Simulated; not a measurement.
**C₂H₂FNO: single points with varied inputs**

How do the results and run time of C₂H₂FNO respond when the settings are drawn wide?

Method: the settings change from run to run; program: unnamed code, Gaussian basis.

### Step 1. The molecule

The structure was relaxed beforehand with PBE0-D4 in a triple-zeta def2 set.

SMILES `N#COCF`, 7 atoms, charge 0, spin multiplicity 1.

Atoms are counted from 1 here; the program's logs count them from 0.

Bond lengths: N1–C2 1.154 Å, C2–O3 1.284 Å, O3–C4 1.436 Å, C4–F5 1.336 Å, C4–H6 1.093 Å, C4–H7 1.093 Å. Angles: N1–C2–O3 178.9°, C2–O3–C4 114.3°, O3–C4–F5 105.4°, O3–C4–H6 109.0°, O3–C4–H7 109.0°, F5–C4–H6 110.2°, F5–C4–H7 110.2°, H6–C4–H7 112.8°.

### Step 2. PBEsol/cc-pVTZ-DK

This run has atoms shaken by 0.15 Å, D3(BJ) with three-body dispersion.

in.yaml reads:

```yaml
crystal:
  periodic: [false, false, false]
  atoms:
    - {symbol: N, position_ang: [1.878091, -0.847824, 1.579805]}
    - {symbol: C, position_ang: [1.274607, -0.919640, 0.544929]}
    - {symbol: O, position_ang: [0.201296, -0.929848, -0.512651]}
    - {symbol: C, position_ang: [-0.796880, 0.482907, -0.535214]}
    - {symbol: F, position_ang: [-1.483059, 0.266550, -1.403140]}
    - {symbol: H, position_ang: [-0.975009, 0.081384, 0.596191]}
    - {symbol: H, position_ang: [0.354337, 1.396205, -0.262278]}
basis:
  gaussian: {orbitals: cc-pVTZ-DK}
hamiltonian: {xc: {name: PBEsol}, dispersion: d3bjatm}
```

Run with:

```
dft run in.yaml --threads 2 --pin off --events-out ev --progress --plain --max-ram 4352MiB
```

The program printed:

```text
Functional definition: PBEsol
  name "PBEsol"
  cite "Perdew et al., Phys. Rev. Lett. 100, 136406 (2008) doi:10.1103/PhysRevLett.100.136406"
  cite "Perdew, Burke & Ernzerhof, Phys. Rev. Lett. 77, 3865 (1996) doi:10.1103/PhysRevLett.77.3865"
  parent pbesol
  exchange = pbesol_x
  correlation = pbesol_c
941 factors; their error is unknown
mean field evaluation 1: about -8318.0753 eV, gradient 5.9e1 eV
mean field evaluation 2: about -8286.8492 eV, gradient 1.2e2 eV
mean field evaluation 4: about -8324.2312 eV, gradient 1.6e1 eV
mean field evaluation 8: about -8324.6712 eV, gradient 2.4e-1 eV
mean field evaluation 16: about -8324.6362 eV, gradient 2.0e-4 eV
mean field -8324.63616855 eV, -305.9247365530 hartree, gradient 8.8e-5 eV, S^2 0.000000; 0 other end points of the search recorded, 0 dependent functions left out
reference -8324.63619639 eV, -305.9247375763 hartree; 19, 19 occupied and 159, 159 virtual orbitals, 941 factors
Total energy: -8324.67692773 eV, -305.9262344255 hartree
Relativity: scalar
```

Run time: 1.7 s. Hardware: 2 threads of Arm Neoverse V2, shared host.

### Step 3. PBE0-DH/def2-SVP

This run has coordinates scaled by 1.12, density fitting with def2-universal-jkfit.

in.yaml reads:

```yaml
crystal:
  periodic: [false, false, false]
  atoms:
    - {symbol: N, position_ang: [2.067332, -1.108393, 1.561358]}
    - {symbol: C, position_ang: [1.216714, -0.960167, 0.599853]}
    - {symbol: O, position_ang: [0.279259, -0.818043, -0.481578]}
    - {symbol: C, position_ang: [-0.660323, 0.483120, -0.377575]}
    - {symbol: F, position_ang: [-1.537900, 0.437595, -1.589009]}
    - {symbol: H, position_ang: [-1.338635, 0.404648, 0.638204]}
    - {symbol: H, position_ang: [0.042209, 1.485078, -0.402437]}
basis:
  gaussian: {orbitals: def2-SVP, fitting: {mean_field: def2-universal-jkfit}}
hamiltonian: {xc: {name: PBE0-DH}}
output: {forces: true}
```

The command is unchanged.

The program printed (excerpt; [...] marks lines left out):

```text
Functional definition: PBE0-DH
  name "PBE0-DH"
  cite "Brémond & Adamo, J. Chem. Phys. 135, 024106 (2011) doi:10.1063/1.3604569"
  cite "Perdew, Burke & Ernzerhof, Phys. Rev. Lett. 77, 3865 (1996) doi:10.1103/PhysRevLett.77.3865"
[...]
417 factors; integrals over basis functions are off by at most 3.3e-1 eV
[...]
mean field -8335.90165045 eV, -306.3387353771 hartree, gradient 4.2e-6 eV, S^2 0.000000; 0 other end points of the search recorded, 0 dependent functions left out
5 core orbitals not correlated: weight in the atoms' cores, before any rotation towards them, 1.000 or more for the frozen orbitals, at most 0.000 for the correlated occupied ones
reference -8335.90166227 eV, -306.3387358112 hartree; 14, 14 occupied and 61, 61 virtual orbitals, 417 factors
second order -28.97361448 eV of doubles, -0.00000000 eV of singles
[...]
Total energy: -8339.52336408 eV, -306.4718308979 hartree
Atom 0 at     2.067332    -1.108393     1.561358 Å, force    -7.142544     1.234273    -8.084144 eV/Å
Atom 1 at     1.216714    -0.960167     0.599853 Å, force     3.140256    -0.274906     3.827748 eV/Å
Atom 2 at     0.279259    -0.818043    -0.481578 Å, force     1.307000     2.190996     3.956031 eV/Å
Atom 3 at    -0.660323     0.483120    -0.377575 Å, force    -0.468318    -0.290253    -0.926767 eV/Å
Atom 4 at    -1.537900     0.437595    -1.589009 Å, force     3.298666    -0.052520     4.321203 eV/Å
Atom 5 at    -1.338635     0.404648     0.638204 Å, force     1.746702     0.015278    -2.914339 eV/Å
Atom 6 at     0.042209     1.485078    -0.402437 Å, force    -1.881762    -2.822868    -0.179732 eV/Å
Dipole moment:    -0.408442     0.528717     0.012067 e Å
```

It took 2.7 s on 2 threads of Arm Neoverse V2, shared host.

Largest force 10.858 eV/Å, dipole 3.21 D.

### Step 4. B2GP-PLYP/def2-mTZVPP

This run has charge -1, multiplicity 2.

in.yaml reads:

```yaml
crystal:
  periodic: [false, false, false]
  atoms:
    - {symbol: N, position_ang: [1.845832, -0.989637, 1.394070]}
    - {symbol: C, position_ang: [1.086352, -0.857292, 0.535583]}
    - {symbol: O, position_ang: [0.249339, -0.730395, -0.429981]}
    - {symbol: C, position_ang: [-0.589574, 0.431357, -0.337121]}
    - {symbol: F, position_ang: [-1.373125, 0.390710, -1.418758]}
    - {symbol: H, position_ang: [-1.195210, 0.361293, 0.569825]}
    - {symbol: H, position_ang: [0.037687, 1.325962, -0.359319]}
basis:
  gaussian: {orbitals: def2-mTZVPP}
total_charge: -1
magnetization: {spin_polarized: true, initial_magnetization: 1}
hamiltonian: {xc: {name: B2GP-PLYP}}
output: {forces: true}
```

Launched as before.

The program printed (excerpt; [...] marks lines left out):

```text
Functional definition: B2GP-PLYP
  name "B2GP-PLYP"
  cite "Karton, Tarnopolsky, Lamère, Schatz & Martin, J. Phys. Chem. A 112, 12868 (2008) doi:10.1021/jp801805p"
  cite "Becke, Phys. Rev. A 38, 3098 (1988) doi:10.1103/PhysRevA.38.3098"
  cite "Lee, Yang & Parr, Phys. Rev. B 37, 785 (1988) doi:10.1103/PhysRevB.37.785"
[...]
1086 factors; integrals over basis functions are off by at most 1.1e-3 eV
[...]
a density is far from that of the atoms, so the factors are made again for it
1107 factors; integrals over basis functions are off by at most 1.1e-3 eV
[...]
mean field -8340.91982830 eV, -306.5231500117 hartree, gradient 2.4e-6 eV, S^2 0.756224; 6 other end points of the search recorded, 0 dependent functions left out
5 core orbitals not correlated: weight in the atoms' cores, before any rotation towards them, 1.000 or more for the frozen orbitals, at most 0.000 for the correlated occupied ones
reference -8340.91993179 eV, -306.5231538148 hartree; 15, 14 occupied and 100, 101 virtual orbitals, 1107 factors
second order -28.07633840 eV of doubles, -0.00000000 eV of singles
[...]
Total energy: -8351.02741362 eV, -306.8945969207 hartree
Atom 0 at     1.845832    -0.989637     1.394070 Å, force     1.107128     0.082969     1.541778 eV/Å
Atom 1 at     1.086352    -0.857292     0.535583 Å, force     0.932975    -0.864455     0.321494 eV/Å
Atom 2 at     0.249339    -0.730395    -0.429981 Å, force    -0.904689    -0.861885    -2.067871 eV/Å
Atom 3 at    -0.589574     0.431357    -0.337121 Å, force    -0.069087     2.059085     2.050367 eV/Å
Atom 4 at    -1.373125     0.390710    -1.418758 Å, force    -1.078917    -0.377928    -1.822001 eV/Å
Atom 5 at    -1.195210     0.361293     0.569825 Å, force     0.109908     0.063316    -0.090919 eV/Å
Atom 6 at     0.037687     1.325962    -0.359319 Å, force    -0.097318    -0.101103     0.067152 eV/Å
Dipole moment:    -0.997795     0.660384    -0.629170 e Å
```

It took 26 s on 2 threads of Arm Neoverse V2, shared host; peak memory 0.48 GiB.

Largest force 2.907 eV/Å, ⟨S²⟩ 0.756.

### Step 5. B3LYP/def2-TZVPP

Set apart from the defaults: D3(BJ) with three-body dispersion, high accuracy.

Changes to in.yaml since step 4:

```diff
@@ -11,6 +11,5 @@
 basis:
-  gaussian: {orbitals: def2-mTZVPP}
-total_charge: -1
-magnetization: {spin_polarized: true, initial_magnetization: 1}
-hamiltonian: {xc: {name: B2GP-PLYP}}
+  gaussian: {orbitals: def2-TZVPP}
+hamiltonian: {xc: {name: B3LYP}, dispersion: d3bjatm}
+accuracy: high
 output: {forces: true}
```

Launched as before.

The program printed (excerpt; [...] marks lines left out):

```text
Functional definition: B3LYP
  name "B3LYP"
  cite "Stephens, Devlin, Chabalowski & Frisch, J. Phys. Chem. 98, 11623 (1994) doi:10.1021/j100096a001"
  cite "Becke, Phys. Rev. A 38, 3098 (1988) doi:10.1103/PhysRevA.38.3098"
  cite "Lee, Yang & Parr, Phys. Rev. B 37, 785 (1988) doi:10.1103/PhysRevB.37.785"
  cite "Vosko, Wilk & Nusair, Can. J. Phys. 58, 1200 (1980) doi:10.1139/p80-159"
[...]
3147 factors; integrals over basis functions are off by at most 1.3e-8 eV
[...]
mean field -8362.32773383 eV, -307.3098760291 hartree, gradient 2.6e-8 eV, S^2 0.000000; 0 other end points of the search recorded, 0 dependent functions left out
[...]
reference -8362.32776938 eV, -307.3098773354 hartree; 19, 19 occupied and 164, 164 virtual orbitals, 3147 factors
Total energy: -8362.50264852 eV, -307.3163040251 hartree
Atom 0 at     1.845832    -0.989637     1.394070 Å, force     0.057143    -0.006071     0.068589 eV/Å
Atom 1 at     1.086352    -0.857292     0.535583 Å, force     0.175096    -0.084828     0.142887 eV/Å
Atom 2 at     0.249339    -0.730395    -0.429981 Å, force     0.018011    -0.179618    -0.160976 eV/Å
Atom 3 at    -0.589574     0.431357    -0.337121 Å, force     0.011972     0.295915     0.323576 eV/Å
Atom 4 at    -1.373125     0.390710    -1.418758 Å, force    -0.256728     0.014845    -0.324915 eV/Å
Atom 5 at    -1.195210     0.361293     0.569825 Å, force     0.043409     0.015902    -0.059198 eV/Å
Atom 6 at     0.037687     1.325962    -0.359319 Å, force    -0.048902    -0.056146     0.010037 eV/Å
Dipole moment:    -0.468383     0.412033    -0.187491 e Å
```

Run time: 16 s. Hardware: 2 threads of Arm Neoverse V2, shared host; peak memory 0.85 GiB.

Largest force 0.439 eV/Å, dipole 3.13 D.

### Step 6. r2SCAN50/def2-SVPD

Changes to in.yaml since step 5:

```diff
@@ -11,5 +11,3 @@
 basis:
-  gaussian: {orbitals: def2-TZVPP}
-hamiltonian: {xc: {name: B3LYP}, dispersion: d3bjatm}
-accuracy: high
-output: {forces: true}
+  gaussian: {orbitals: def2-SVPD}
+hamiltonian: {xc: {name: r2SCAN50}}
```

The command is unchanged.

The program printed (excerpt; [...] marks lines left out):

```text
Functional definition: r2SCAN50
  name "r2SCAN50"
  cite "Bursch, Neugebauer, Ehlert & Grimme, J. Chem. Phys. 156, 134105 (2022) doi:10.1063/5.0086040"
  cite "Furness, Kaplan, Ning, Perdew & Sun, J. Phys. Chem. Lett. 11, 8208 (2020) doi:10.1021/acs.jpclett.0c02405"
  cite "Furness, Kaplan, Ning, Perdew & Sun, J. Phys. Chem. Lett. 11, 9248 (2020) doi:10.1021/acs.jpclett.0c03077"
  parent r2scan
[...]
1127 factors; their error is unknown
[...]
mean field -8346.11073528 eV, -306.7139123246 hartree, gradient 3.9e-5 eV, S^2 0.000000; 0 other end points of the search recorded, 0 dependent functions left out
reference -8346.11074365 eV, -306.7139126320 hartree; 19, 19 occupied and 103, 103 virtual orbitals, 1127 factors
Total energy: -8346.11074365 eV, -306.7139126320 hartree
```

Run time: 2.9 s. Hardware: 2 threads of Arm Neoverse V2, shared host.

### Step 7. B97/def2-SVPD

Set apart from the defaults: high accuracy.

Changes to in.yaml since step 6:

```diff
@@ -12,2 +12,3 @@
   gaussian: {orbitals: def2-SVPD}
-hamiltonian: {xc: {name: r2SCAN50}}
+hamiltonian: {xc: {name: B97}}
+accuracy: high
```

The command is unchanged.

The program printed (excerpt; [...] marks lines left out):

```text
Functional definition: B97
  name "B97"
  cite "Becke, J. Chem. Phys. 107, 8554 (1997) doi:10.1063/1.475007"
[...]
      + integral(e_c_pw_opposite_spin*poly(b97_u_opposite, cos0, cos1, cos2))
2457 factors; integrals over basis functions are off by at most 3.5e-9 eV
[...]
mean field -8350.11387104 eV, -306.8610248504 hartree, gradient 4.8e-8 eV, S^2 0.000000; 0 other end points of the search recorded, 0 dependent functions left out
reference -8350.11387339 eV, -306.8610249365 hartree; 19, 19 occupied and 103, 103 virtual orbitals, 2457 factors
Total energy: -8350.11387339 eV, -306.8610249365 hartree
```

Wall time 15 s (2 threads of Arm Neoverse V2, shared host); peak memory 0.64 GiB.

### Step 8. BHLYP/def2-TZVPD

Options: unrestricted orbitals.

Changes to in.yaml since step 7:

```diff
@@ -11,4 +11,5 @@
 basis:
-  gaussian: {orbitals: def2-SVPD}
-hamiltonian: {xc: {name: B97}}
-accuracy: high
+  gaussian: {orbitals: def2-TZVPD}
+magnetization: {spin_polarized: true, initial_magnetization: 0}
+hamiltonian: {xc: {name: BHLYP}}
+output: {forces: true}
```

Same command.

The program printed (excerpt; [...] marks lines left out):

```text
Functional definition: BHLYP
  name "BHLYP"
  cite "Becke, J. Chem. Phys. 98, 1372 (1993) doi:10.1063/1.464304"
  cite "Becke, Phys. Rev. A 38, 3098 (1988) doi:10.1103/PhysRevA.38.3098"
  cite "Lee, Yang & Parr, Phys. Rev. B 37, 785 (1988) doi:10.1103/PhysRevB.37.785"
[...]
1179 factors; their error is unknown
[...]
mean field -8358.11491426 eV, -307.1550577652 hartree, gradient 3.1e-5 eV, S^2 0.000000; 0 other end points of the search recorded, 0 dependent functions left out
[...]
reference -8358.11509221 eV, -307.1550643047 hartree; 19, 19 occupied and 190, 190 virtual orbitals, 1179 factors
Total energy: -8358.11509221 eV, -307.1550643047 hartree
Atom 0 at     1.845832    -0.989637     1.394070 Å, force    -1.182956     0.224670    -1.318124 eV/Å
Atom 1 at     1.086352    -0.857292     0.535583 Å, force     0.975365    -0.245845     1.025396 eV/Å
Atom 2 at     0.249339    -0.730395    -0.429981 Å, force     0.040019     0.260345     0.318204 eV/Å
Atom 3 at    -0.589574     0.431357    -0.337121 Å, force     0.002005     0.036420     0.041105 eV/Å
Atom 4 at    -1.373125     0.390710    -1.418758 Å, force     0.209022    -0.000481     0.276944 eV/Å
Atom 5 at    -1.195210     0.361293     0.569825 Å, force     0.187887     0.026285    -0.329493 eV/Å
Atom 6 at     0.037687     1.325962    -0.359319 Å, force    -0.231342    -0.301395    -0.014032 eV/Å
Dipole moment:    -0.462450     0.424855    -0.166288 e Å
```

Wall time 8 s (2 threads of Arm Neoverse V2, shared host); peak memory 0.53 GiB.

Largest force 1.785 eV/Å, dipole 3.12 D, ⟨S²⟩ 0.000.

### Step 9. B3LYP5/def2-TZVPP

This run has charge +1, multiplicity 2.

Changes to in.yaml since step 8:

```diff
@@ -11,5 +11,5 @@
 basis:
-  gaussian: {orbitals: def2-TZVPD}
-magnetization: {spin_polarized: true, initial_magnetization: 0}
-hamiltonian: {xc: {name: BHLYP}}
-output: {forces: true}
+  gaussian: {orbitals: def2-TZVPP}
+total_charge: 1
+magnetization: {spin_polarized: true, initial_magnetization: 1}
+hamiltonian: {xc: {name: B3LYP5}}
```

Launched as before.

The program printed (excerpt; [...] marks lines left out):

```text
Functional definition: B3LYP5
  name "B3LYP5"
  cite "Stephens, Devlin, Chabalowski & Frisch, J. Phys. Chem. 98, 11623 (1994) doi:10.1021/j100096a001"
  cite "Becke, Phys. Rev. A 38, 3098 (1988) doi:10.1103/PhysRevA.38.3098"
  cite "Lee, Yang & Parr, Phys. Rev. B 37, 785 (1988) doi:10.1103/PhysRevB.37.785"
  cite "Vosko, Wilk & Nusair, Can. J. Phys. 58, 1200 (1980) doi:10.1139/p80-159"
[...]
940 factors; their error is unknown
[...]
mean field -8347.03410443 eV, -306.7478455150 hartree, gradient 2.3e-5 eV, S^2 0.761559; 2 other end points of the search recorded, 0 dependent functions left out
reference -8347.03431143 eV, -306.7478531219 hartree; 19, 18 occupied and 164, 165 virtual orbitals, 940 factors
Total energy: -8347.03431143 eV, -306.7478531219 hartree
```

It took 6 s on 2 threads of Arm Neoverse V2, shared host.

⟨S²⟩ 0.762.

### Step 10. LC-wPBE/aug-cc-pVTZ

Changes to in.yaml since step 9:

```diff
@@ -11,5 +11,4 @@
 basis:
-  gaussian: {orbitals: def2-TZVPP}
-total_charge: 1
-magnetization: {spin_polarized: true, initial_magnetization: 1}
-hamiltonian: {xc: {name: B3LYP5}}
+  gaussian: {orbitals: aug-cc-pVTZ}
+hamiltonian: {xc: {name: LC-wPBE}}
+output: {forces: true}
```

Same command.

The program printed (excerpt; [...] marks lines left out):

```text
Functional definition: LC-wPBE
  name "LC-wPBE"
  cite "Vydrov & Scuseria, J. Chem. Phys. 125, 234109 (2006) doi:10.1063/1.2409292"
  cite "Heyd & Scuseria, J. Chem. Phys. 120, 7274 (2004) doi:10.1063/1.1668634"
  cite "Ernzerhof & Perdew, J. Chem. Phys. 109, 3313 (1998) doi:10.1063/1.476928"
  cite "Perdew, Burke & Ernzerhof, Phys. Rev. Lett. 77, 3865 (1996) doi:10.1103/PhysRevLett.77.3865"
  parent pbe
[...]
1152 factors; their error is unknown
508 factors; integrals over basis functions are off by at most 3.5e-5 eV
[...]
mean field -8356.72925722 eV, -307.1041358085 hartree, gradient 7.8e-5 eV, S^2 0.000000; 0 other end points of the search recorded, 0 dependent functions left out
[...]
reference -8356.72925723 eV, -307.1041358088 hartree; 19, 19 occupied and 257, 257 virtual orbitals, 1152 factors
Total energy: -8356.72925723 eV, -307.1041358088 hartree
Atom 0 at     1.845832    -0.989637     1.394070 Å, force    -0.510040     0.100363    -0.564728 eV/Å
Atom 1 at     1.086352    -0.857292     0.535583 Å, force     0.618351    -0.119563     0.687097 eV/Å
Atom 2 at     0.249339    -0.730395    -0.429981 Å, force    -0.153269     0.084971    -0.113702 eV/Å
Atom 3 at    -0.589574     0.431357    -0.337121 Å, force     0.175606    -0.041872     0.189801 eV/Å
Atom 4 at    -1.373125     0.390710    -1.418758 Å, force    -0.115947     0.013254    -0.140060 eV/Å
Atom 5 at    -1.195210     0.361293     0.569825 Å, force     0.021844     0.004188    -0.051120 eV/Å
Atom 6 at     0.037687     1.325962    -0.359319 Å, force    -0.036545    -0.041343    -0.007289 eV/Å
Dipole moment:    -0.468833     0.419983    -0.179800 e Å
```

Run time: 6 s. Hardware: 2 threads of Arm Neoverse V2, shared host; peak memory 0.59 GiB.

Largest force 0.932 eV/Å, dipole 3.14 D.

### Step 11. All runs side by side

| level | charge | multiplicity | geometry | functions | energy (eV) | time |
| --- | --- | --- | --- | --- | --- | --- |
| PBEsol/cc-pVTZ-DK | 0 | 1 | shaken | 178 | -8324.677 | 1.7 s |
| PBE0-DH/def2-SVP | 0 | 1 | scaled | 80 | -8339.523 | 2.7 s |
| B2GP-PLYP/def2-mTZVPP | -1 | 2 | relaxed | 120 | -8351.027 | 26 s |
| B3LYP/def2-TZVPP | 0 | 1 | relaxed | 183 | -8362.503 | 16 s |
| r2SCAN50/def2-SVPD | 0 | 1 | relaxed | 122 | -8346.111 | 2.9 s |
| B97/def2-SVPD | 0 | 1 | relaxed | 122 | -8350.114 | 15 s |
| BHLYP/def2-TZVPD | 0 | 1 | relaxed | 209 | -8358.115 | 8 s |
| B3LYP5/def2-TZVPP | 1 | 2 | relaxed | 183 | -8347.034 | 6 s |
| LC-wPBE/aug-cc-pVTZ | 0 | 1 | relaxed | 276 | -8356.729 | 6 s |

### Step 12. Results

| quantity | value |
| --- | --- |
| runs | 9 |
| quickest | PBEsol/cc-pVTZ-DK, 1.7 s |
| slowest | B2GP-PLYP/def2-mTZVPP, 26 s |
| spread of total energies, same state and geometry | 16.4 eV |
| dipole, same state and geometry | 3.12 to 3.14 D |

In words: B2GP-PLYP/def2-mTZVPP took 15 times as long as PBEsol/cc-pVTZ-DK. The jobs differ in tasks and options as well as level. Total energies at one charge and spin differ by 16 eV between levels, so only differences within one level mean anything. At the PBE0-D4/def2-TZVP geometry and in the same state, runs without warnings or point charges leave forces up to 1.79 eV/Å (BHLYP/def2-TZVPD), against 10.9 eV/Å where the atoms were moved. At that geometry and state the dipole changes by 1 % between the lowest and highest value.
